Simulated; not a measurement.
InSb:
```yaml
crystal:
  lattice:
    - [0.00000, 3.22488, 3.22488]
    - [3.22488, 0.00000, 3.22488]
    - [3.22488, 3.22488, 0.00000]
  atoms:
    - { symbol: Sb, position: [0.75000, 0.75000, 0.75000] }
    - { symbol: In, position: [0.00000, 0.00000, 0.00000] }
```

Relaxed with LDA. Special points in fractions of this cell's reciprocal vectors: Γ (0.000, 0.000, 0.000); X (0.500, 0.000, 0.500); U (0.625, 0.250, 0.625); K (0.375, 0.375, 0.750); L (0.500, 0.500, 0.500); W (0.500, 0.250, 0.750).

**Question.** List the band energies nearest the Fermi level at these points for plane-wave PAW LDA.

**Answer.** In eV from the Fermi level; about four levels below and three above (degenerate sets whole), none deeper than 8.9 eV; points with the same levels are listed once.

```json
[
 {"k": "Γ", "below": "-0.36 -0.02 -0.02 -0.02", "above": "2.92 2.92 2.92"},
 {"k": "X", "below": "-8.88 -6.05 -2.33 -2.33", "above": "1.22 1.23 8.14 8.14"},
 {"k": "U", "below": "-5.91 -3.21 -1.98", "above": "1.51 3.64 6.21"},
 {"k": "L", "below": "-5.75 -1.05 -1.05", "above": "0.41 3.78 3.78"},
 {"k": "W", "below": "-8.85 -5.94 -2.95 -2.82", "above": "3.46 3.92 4.16"}
]
```

Space group F-43m (zinc blende). The LDA relaxation kept the symmetry of its start; phonons on a q-mesh show no instability. The measured gap is 0.26 eV (E0, Γ; static lattice; as given in arXiv:2302.06325), which this level misses. The Fermi level of a semimetal is unsure by some 0.05 eV on such meshes. Spin–orbit coupling is left out wherever it is not named.

Potentials: the later of the program's two PAW sets.
